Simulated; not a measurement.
In PBE (plane waves, PAW), K2S in the anti-fluorite structure (Fm-3m) relaxes to a = 7.462 Å. K has 4 nearest neighbours from 3.23 Å (tetrahedral); S has 8 nearest neighbours from 3.23 Å (cubic). Its formation energy from the elements is -1.08 eV/atom, with no fitted shifts.

The Kohn–Sham gap is 2.32 eV (indirect). The valence maximum lies at X and the conduction minimum at Γ. The screened hybrid HSE06 puts the gap at 3.24 eV. Electrons at the band edge weigh 0.36 mₑ (isotropic).

An equation-of-state fit gives a bulk modulus of 18.3 GPa. The relaxed-ion elastic constants in GPa are C11 = 34.2, C12 = 10.4, C44 = 8.4. The elastic constants imply a Debye temperature near 238 K. Perturbation theory gives ε∞ = 3.10. Letting the ions move raises it to ε0 = 6.39. Born charges are K +0.98, S -1.95 e. The phonon dispersion is stable (no imaginary branch). Without the LO–TO term the highest mode at Γ lies at 156 cm⁻¹. Bader charges are K +0.76, S -1.52 e.

Measured, for comparison: a (Å) 7.391 [temperature not stated; as given in Syrotyuk, Shved, Condensed Matter Physics (2015), arXiv:1510.06546] against 7.462; ΔH_f (eV/atom) -1.31 [room temperature; 298 K; as given in Yubo Zhang, Daniil A. Kitchaev, Julia Yang et al., npj Computational Materials (2018), doi:10.1038/s41524-018-0065-z] against -1.08. The calculation is for a static lattice.

The PBE relaxation kept the symmetry of its start. The references are the lowest solids computed at this level, not always the standard phases.

Potentials: the later of the program's two PAW sets.
